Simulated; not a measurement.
# The cluster MgSe2: one molecule under many settings

How do the results and run time of the cluster MgSe2 respond when the settings are drawn wide?

The runs use an electronic-structure code, Gaussian basis; the settings change from run to run.

### 1 The molecule

The geometry comes from an earlier relaxation with PBE-D4 in a triple-zeta def2 set; it is a stationary point.

3 atoms, charge 0, spin multiplicity 1.

Atoms are counted from 1 here; the program's logs count them from 0.

Bond lengths: Mg1–Se2 2.384 Å, Mg1–Se3 2.384 Å, Se2–Se3 2.583 Å. Angles: Se2–Mg1–Se3 65.6°, Mg1–Se2–Se3 57.2°, Mg1–Se3–Se2 57.2°.

### 2 wB97/aug-pcseg-2

Set apart from the defaults: relativity set to none.

Contents of in.yaml:

```yaml
crystal:
  periodic: [false, false, false]
  atoms:
    - {symbol: Mg, position_ang: [0.031397, 0.928016, 0.960105]}
    - {symbol: Se, position_ang: [0.140172, 0.455211, -1.373665]}
    - {symbol: Se, position_ang: [-0.171570, -1.383227, 0.413570]}
basis:
  gaussian: {orbitals: aug-pcseg-2}
hamiltonian: {xc: {name: wB97}, pseudopotentials: {relativity: none}}
scf: {omitted_lower_state_checks: [starts]}
```

The run is started by

```
> dft run in.yaml --threads 4 --pin off --events-out ev --progress --plain --max-ram 3916MiB
```

The log of the run:

```text
Functional definition: wB97
  name "wB97"
  cite "Chai & Head-Gordon, J. Chem. Phys. 128, 084106 (2008) doi:10.1063/1.2834918"
  cite "Becke, J. Chem. Phys. 107, 8554 (1997) doi:10.1063/1.475007"
  parameter omega = 0.4/bohr
  parameter cx1 = 1.13116
  parameter cx2 = -2.74915
  parameter cx3 = 12.0900
  parameter cx4 = -5.71642
  parameter css1 = -2.55352
  parameter css2 = 11.8926
  parameter css3 = -26.9452
  parameter css4 = 17.0927
  parameter cos1 = 3.99051
  parameter cos2 = -17.0066
  parameter cos3 = 1.07292
  parameter cos4 = 8.88211
  # The coefficients of nought are those of the uniform gas.
  exchange = spin_sum(e_x_unif_sr(omega)*poly(b97_u_x, 1, cx1, cx2, cx3, cx4)) + exact_x_lr(omega)
  correlation = spin_sum(e_c_pw_same_spin*poly(b97_u_same, 1, css1, css2, css3, css4))
      + integral(e_c_pw_opposite_spin*poly(b97_u_opposite, 1, cos1, cos2, cos3, cos4))
these checks for a lower state are left out or cut short: starts
1136 factors; their error is unknown
431 factors; integrals over basis functions are off by at most 3.8e-5 eV
mean field evaluation 1: about -136153.8128 eV, gradient 1.6e1 eV
mean field evaluation 2: about -136154.7309 eV, gradient 9.5e0 eV
mean field evaluation 4: about -136155.0089 eV, gradient 7.4e-1 eV
mean field evaluation 8: about -136154.9846 eV, gradient 1.5e-1 eV
mean field evaluation 16: about -136154.9847 eV, gradient 1.8e-4 eV
mean field -136154.98468917 eV, -5003.6033981636 hartree, gradient 5.5e-5 eV, S^2 0.000000; 0 other end points of the search recorded, 0 dependent functions left out
reference -136154.98467459 eV, -5003.6033976277 hartree; 40, 40 occupied and 106, 106 virtual orbitals, 1136 factors
Total energy: -136154.98467459 eV, -5003.6033976277 hartree
Checks for a lower state left out: starts
```

It took 4.1 s on 4 threads of Arm Neoverse V2, shared host.

### 3 r2SCAN0/6-31G*

This run has D3(BJ) dispersion, relativity set to scalar.

Contents of in.yaml:

```yaml
crystal:
  periodic: [false, false, false]
  atoms:
    - {symbol: Mg, position_ang: [0.031397, 0.928016, 0.960105]}
    - {symbol: Se, position_ang: [0.140172, 0.455211, -1.373665]}
    - {symbol: Se, position_ang: [-0.171570, -1.383227, 0.413570]}
basis:
  gaussian: {orbitals: "6-31G*"}
hamiltonian: {xc: {name: r2SCAN0}, dispersion: d3bj, pseudopotentials: {relativity: scalar}}
output: {forces: true}
```

The command is unchanged.

The log of the run:

```text
Warning: the engine holds no damping parameters fitted to this dispersion correction and functional, so the run takes those fitted to r2scan0 beside the three-body term, which d3bj leaves out (hamiltonian.dispersion, under Limitations)
Functional definition: r2SCAN0
  name "r2SCAN0"
  cite "Bursch, Neugebauer, Ehlert & Grimme, J. Chem. Phys. 156, 134105 (2022) doi:10.1063/5.0086040"
  cite "Furness, Kaplan, Ning, Perdew & Sun, J. Phys. Chem. Lett. 11, 8208 (2020) doi:10.1021/acs.jpclett.0c02405"
  cite "Furness, Kaplan, Ning, Perdew & Sun, J. Phys. Chem. Lett. 11, 9248 (2020) doi:10.1021/acs.jpclett.0c03077"
  parent r2scan
  parameter a = 0.25
  parameter k0 = 0.174
  parameter k1 = 0.065
  parameter a1 = 4.9479
  exchange = (1 - a)*r2scan_x(k0 = k0, k1 = k1, a1 = a1) + a*exact_x
  correlation = r2scan_c
799 factors; integrals over basis functions are off by at most 4.3e-4 eV
mean field evaluation 1: about -137347.0047 eV, gradient 2.2e1 eV
mean field evaluation 2: about -137332.4748 eV, gradient 5.2e1 eV
mean field evaluation 4: about -137348.6483 eV, gradient 2.2e0 eV
mean field evaluation 8: about -137348.6905 eV, gradient 4.2e-2 eV
mean field evaluation 16: about -137348.6905 eV, gradient 6.1e-5 eV
mean field -137348.69054214 eV, -5047.4712791374 hartree, gradient 6.1e-5 eV, S^2 0.000000; 0 other end points of the search recorded, 0 dependent functions left out
the calculation of the forces begins
reference -137348.69055062 eV, -5047.4712794491 hartree; 40, 40 occupied and 49, 49 virtual orbitals, 799 factors
Total energy: -137348.72386512 eV, -5047.4725037344 hartree
Relativity: scalar
Atom 0 at     0.031397     0.928016     0.960105 Å, force    -0.009835    -0.291050    -0.301285 eV/Å
Atom 1 at     0.140172     0.455211    -1.373665 Å, force    -0.062266    -0.250628     0.535893 eV/Å
Atom 2 at    -0.171570    -1.383227     0.413570 Å, force     0.072102     0.541677    -0.234607 eV/Å
Dipole moment:     0.038750     1.145340     1.184940 e Å
```

It took 2.1 s on 4 threads of Arm Neoverse V2, shared host.

Largest force 0.595 eV/Å, dipole 7.92 D.

### 4 B2PLYP/6-31G*

Options: charge +1, multiplicity 2, atoms shaken by 0.15 Å.

Contents of in.yaml:

```yaml
crystal:
  periodic: [false, false, false]
  atoms:
    - {symbol: Mg, position_ang: [0.237305, 1.042944, 0.923277]}
    - {symbol: Se, position_ang: [-0.060890, 0.325556, -1.659980]}
    - {symbol: Se, position_ang: [-0.123188, -1.424217, 0.158246]}
basis:
  gaussian: {orbitals: "6-31G*"}
total_charge: 1
magnetization: {spin_polarized: true, initial_magnetization: 1}
hamiltonian: {xc: {name: B2PLYP}}
scf: {omitted_lower_state_checks: [starts]}
output: {forces: true}
```

The command is unchanged.

The log of the run:

```text
Functional definition: B2PLYP
  name "B2PLYP"
  cite "Grimme, J. Chem. Phys. 124, 034108 (2006) doi:10.1063/1.2148954"
  cite "Becke, Phys. Rev. A 38, 3098 (1988) doi:10.1103/PhysRevA.38.3098"
  cite "Lee, Yang & Parr, Phys. Rev. B 37, 785 (1988) doi:10.1103/PhysRevB.37.785"
  parameter a = 0.53
  parameter c = 0.27
  exchange = (1 - a)*b88_x + a*exact_x
  correlation = (1 - c)*lyp_c + c*(mp2_os + mp2_ss)
these checks for a lower state are left out or cut short: starts
799 factors; integrals over basis functions are off by at most 5.8e-4 eV
mean field evaluation 1: about -136090.1392 eV, gradient 1.6e1 eV
mean field evaluation 2: about -136090.1594 eV, gradient 1.6e1 eV
mean field evaluation 4: about -136092.3430 eV, gradient 1.1e0 eV
mean field evaluation 8: about -136092.3551 eV, gradient 1.3e-1 eV
mean field evaluation 16: about -136092.3564 eV, gradient 4.1e-3 eV
mean field evaluation 32: about -136092.3564 eV, gradient 4.7e-6 eV
mean field -136092.35636907 eV, -5001.3018498510 hartree, gradient 4.7e-6 eV, S^2 0.764683; 0 other end points of the search recorded, 0 dependent functions left out
19 core orbitals not correlated: weight in the atoms' cores, before any rotation towards them, 1.000 or more for the frozen orbitals, at most 0.000 for the correlated occupied ones
reference -136092.35650907 eV, -5001.3018549957 hartree; 21, 20 occupied and 49, 50 virtual orbitals, 799 factors
second order -18.35801427 eV of doubles, -0.00000000 eV of singles
the calculation of the forces begins
Total energy: -136097.31317292 eV, -5001.4840090326 hartree
Atom 0 at     0.237305     1.042944     0.923277 Å, force    -0.248403    -1.107648    -1.400205 eV/Å
Atom 1 at    -0.060890     0.325556    -1.659980 Å, force     0.104706    -0.487004     1.996048 eV/Å
Atom 2 at    -0.123188    -1.424217     0.158246 Å, force     0.143697     1.594652    -0.595843 eV/Å
Dipole moment:     0.300974     1.446734     1.542289 e Å
Checks for a lower state left out: starts
```

Run time: 5.5 s. Hardware: 4 threads of Arm Neoverse V2, shared host.

Largest force 2.057 eV/Å, ⟨S²⟩ 0.765.

### 5 r2SCAN0/6-31G

Set apart from the defaults: D3(BJ) dispersion, the search for lower states set to off.

Contents of in.yaml:

```yaml
crystal:
  periodic: [false, false, false]
  atoms:
    - {symbol: Mg, position_ang: [0.031397, 0.928016, 0.960105]}
    - {symbol: Se, position_ang: [0.140172, 0.455211, -1.373665]}
    - {symbol: Se, position_ang: [-0.171570, -1.383227, 0.413570]}
basis:
  gaussian: {orbitals: 6-31G}
hamiltonian: {xc: {name: r2SCAN0}, dispersion: d3bj}
scf: {lower_state_search: off}
output: {forces: true}
```

The command is unchanged.

The log of the run:

```text
Warning: the engine holds no damping parameters fitted to this dispersion correction and functional, so the run takes those fitted to r2scan0 beside the three-body term, which d3bj leaves out (hamiltonian.dispersion, under Limitations)
Functional definition: r2SCAN0
  name "r2SCAN0"
  cite "Bursch, Neugebauer, Ehlert & Grimme, J. Chem. Phys. 156, 134105 (2022) doi:10.1063/5.0086040"
  cite "Furness, Kaplan, Ning, Perdew & Sun, J. Phys. Chem. Lett. 11, 8208 (2020) doi:10.1021/acs.jpclett.0c02405"
  cite "Furness, Kaplan, Ning, Perdew & Sun, J. Phys. Chem. Lett. 11, 9248 (2020) doi:10.1021/acs.jpclett.0c03077"
  parent r2scan
  parameter a = 0.25
  parameter k0 = 0.174
  parameter k1 = 0.065
  parameter a1 = 4.9479
  exchange = (1 - a)*r2scan_x(k0 = k0, k1 = k1, a1 = a1) + a*exact_x
  correlation = r2scan_c
these checks for a lower state are left out or cut short: stability, starts, cluster_reference, orbital_swaps, neighbouring_geometries, increment
639 factors; integrals over basis functions are off by at most 3.5e-4 eV
mean field evaluation 1: about -136119.7224 eV, gradient 1.8e1 eV
mean field evaluation 2: about -136104.7051 eV, gradient 4.9e1 eV
mean field evaluation 4: about -136121.5303 eV, gradient 7.4e-1 eV
mean field evaluation 8: about -136121.5553 eV, gradient 6.8e-2 eV
mean field evaluation 16: about -136121.5553 eV, gradient 4.6e-6 eV
mean field -136121.55533998 eV, -5002.3748922402 hartree, gradient 4.6e-6 eV, S^2 0.000000; 0 other end points of the search recorded, 0 dependent functions left out
the calculation of the forces begins
reference -136121.55534856 eV, -5002.3748925554 hartree; 40, 40 occupied and 31, 31 virtual orbitals, 639 factors
Total energy: -136121.58866306 eV, -5002.3761168407 hartree
Atom 0 at     0.031397     0.928016     0.960105 Å, force     0.015906     0.469738     0.485783 eV/Å
Atom 1 at     0.140172     0.455211    -1.373665 Å, force     0.084748     0.311874    -0.774258 eV/Å
Atom 2 at    -0.171570    -1.383227     0.413570 Å, force    -0.100653    -0.781611     0.288475 eV/Å
Dipole moment:     0.042218     1.247836     1.290979 e Å
Checks for a lower state left out: stability, starts, cluster_reference, orbital_swaps, neighbouring_geometries, increment
```

It took 1.1 s on 4 threads of Arm Neoverse V2, shared host.

Largest force 0.839 eV/Å, dipole 8.63 D.

### 6 The runs in one table

```
           level  charge  multiplicity  geometry  functions  energy (eV)   time
wB97/aug-pcseg-2       0             1   relaxed        146  -136154.985  4.1 s
  r2SCAN0/6-31G*       0             1   relaxed         89  -137348.724  2.1 s
   B2PLYP/6-31G*       1             2    shaken         89  -136097.313  5.5 s
   r2SCAN0/6-31G       0             1   relaxed         71  -136121.589  1.1 s
```

### 7 Summary of results

```
                                         quantity                 value
                                             runs                     4
                                         quickest  r2SCAN0/6-31G, 1.1 s
                                          slowest  B2PLYP/6-31G*, 5.5 s
spread of total energies, same state and geometry             1227.1 eV
                  dipole, same state and geometry        7.92 to 8.63 D
```

Run time spans a factor of 5, from r2SCAN0/6-31G to B2PLYP/6-31G*. The jobs differ in tasks and options as well as level. The totals spread over 1227 eV; they can't be compared across methods or bases. Some of these runs are scalar-relativistic and others not, which shifts the totals of all-electron atoms past neon by several eV an atom and more; core potentials, where a basis has them, take the core out of the total altogether. At the PBE-D4/def2-TZVP geometry and in the same state, the sound runs without point charges leave forces up to 0.84 eV/Å (r2SCAN0/6-31G).
